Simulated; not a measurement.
**Computed properties of BaTiO₃**

BaTiO3:
```xyz
5
Lattice="3.9702 0.0000 0.0000 0.0000 3.9702 0.0000 0.0000 0.0000 3.9702" Properties=species:S:1:pos:R:3 pbc="T T T"
Ba     1.9851     1.9851     1.9851
Ti     0.0000     0.0000     0.0000
O      1.9851     0.0000     0.0000
O      0.0000     1.9851     0.0000
O      0.0000     0.0000     1.9851
```

Space group Pm-3m (No. 221), cubic perovskite; conventional cell a = b = c = 3.9702 Å, α = β = γ = 90.00°.

Method: PBEsol (plane waves, PAW). Geometry: relaxed at this level of theory. Other levels are named where they apply.

**Cell and energy**

```json
{
  "volume_per_atom": "12.52 Å³",
  "density": "6.19 g/cm³",
  "Formation energy from the elements (no fitted shifts)": "-3176 meV/atom"
}
```

**Electronic structure**

```json
{
  "band_gap": "1.82 eV (indirect)",
  "valence_band_maximum": "at R",
  "conduction_band_minimum": "at Γ",
  "smallest_direct_gap_on_the_standard_path": "1.89 eV",
  "Electron effective mass, band 1 of 3 at the edge": "7.1 along [100], 0.88 along [110], 0.68 along [111] (mₑ)",
  "Electron effective mass, band 2 of 3 at the edge": "0.39 along [100], 0.64 along [110], 0.53 along [111] (mₑ)",
  "Electron effective mass, band 3 of 3 at the edge": "0.39 along [100], 0.39 along [110], 0.53 along [111] (mₑ)",
  "Electron effective mass with spin–orbit coupling, band 1 of 2 at the edge": "1.1 along [100], 0.75 along [110], 0.62 along [111] (mₑ)",
  "Electron effective mass with spin–orbit coupling, band 2 of 2 at the edge": "0.39 along [100], 0.46 along [110], 0.52 along [111] (mₑ)",
  "HSE06 gap on the PBEsol cell": "3.26 eV",
  "Gap with spin–orbit coupling": "1.80 eV"
}
```

**Mechanics**

```json
{
  "Bulk modulus (Birch–Murnaghan fit)": "180 GPa",
  "Pressure derivative B′": "4.5",
  "Elastic constants (relaxed ions, GPa)": "C11 = 319, C12 = 111, C44 = 126",
  "mechanical_stability": "stable (all eigenvalues of C positive)",
  "hill_bulk_and_shear_moduli": "180 and 117 GPa",
  "Young's modulus": "288 GPa",
  "Poisson's ratio": "0.23",
  "debye_temperature_from_the_elastic_constants": "617 K"
}
```

**Dielectric response**

```json
{
  "Electronic dielectric constant ε∞ (DFPT)": "6.73",
  "Born charges (a third of the trace)": "Ba +2.78, Ti +7.34, O -3.37 e"
}
```

**Phonons**

```json
{
 "Highest zone-centre frequency (without LO–TO term)": "467 cm⁻¹",
 "zone_centre_stability": "unstable, softest mode 189i cm⁻¹",
 "dynamical_stability_on_the_path": "unstable, down to 192i cm⁻¹"
}
```

Measured values beside these (the calculation is for a static lattice, so differences also hold thermal and zero-point effects unless the basis says static lattice):

| quantity | measured | PBEsol | basis and source |
|---|---|---|---|
| gap (eV) | 3.20 | 1.82 (1.80 with spin–orbit coupling); HSE06 3.26 | temperature not stated; as given in Yu-ichiro Matsushita, Kazuma Nakamura, Atsushi Oshiyama, Physical Review B (2011), arXiv:1104.2769 |
| a (Å) | 4.001 | 3.970 | high temperature; as given in Yubo Zhang, Jianwei Sun, John P. Perdew et al., Physical review. B. (2017), arXiv:1702.04817 |
| B₀ (GPa) | 162 | 180 | temperature not stated; as given in Yu-ichiro Matsushita, Kazuma Nakamura, Atsushi Oshiyama, Physical Review B (2011), arXiv:1104.2769 |
| ε∞ | 5.40 | 6.73 | temperature not stated; as given in arXiv:cond-mat/9706294 |

This is a known high-temperature phase of the composition, computed here at zero pressure and temperature. The PBEsol relaxation kept the symmetry of its start. No spin polarisation was allowed. The references are the lowest solids computed at this level, not always the standard phases (solids in place of the gases). Scalar-relativistic: spin–orbit coupling is off unless named, which matters more the heavier the elements.

Potentials: the earlier of the program's two PAW sets. The files were generated under PBE; for other functionals the program regenerates the frozen cores, and for LDA and PBEsol the local potential too.
